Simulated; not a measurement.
According to plane-wave PAW PBE, NbSi$_{2}$ in the hexagonal phase (P6_222; Nb on 3d, Si on 6j) relaxes to a = 4.813 Å, c = 6.613 Å. Its formation energy from the elements is -54 kJ/mol of atoms, with no fitted shifts.

Electronic character: metallic (no gap). Gap from PBE with spin–orbit coupling: none (metallic).

The bulk modulus is 173 GPa. The relaxed-ion elastic constants in GPa are C11 = 347, C12 = 67.0, C13 = 80.0, C33 = 435, C44 = 133. The elastic constants imply a Debye temperature near 671 K. The highest mode at Γ lies at 48.1 meV. Bader charges are Nb +0.81, Si -0.41 e.

Measured, for comparison: C44 (GPa) 145 [room temperature; as given in Elastic properties of C40 NbSi2, Phil. Mag. B, doi 10.1080/13642819508239040] against 133; ΔH_f (eV/atom) -0.56 [room temperature; 298 K; as given in Amanda Wang, Ryan Kingsbury, Matthew McDermott et al., Scientific Reports (2021), doi:10.1038/s41598-021-94550-5] against -0.56. The calculation is for a static lattice.

Symmetry was held in the PBE relaxation. The run is not spin-polarised. As this level gives no gap, shear constants depend on the k-mesh and smearing (Fermi–Dirac, 0.1 eV here). On the denser mesh and wider smearing of the elastic run this cell carries a stress of 0.3 GPa. The references are the lowest solids computed at this level, not always the standard phases. Scalar-relativistic: spin–orbit coupling is off unless named, which matters more the heavier the elements.

Potentials: the later of the program's two PAW sets.
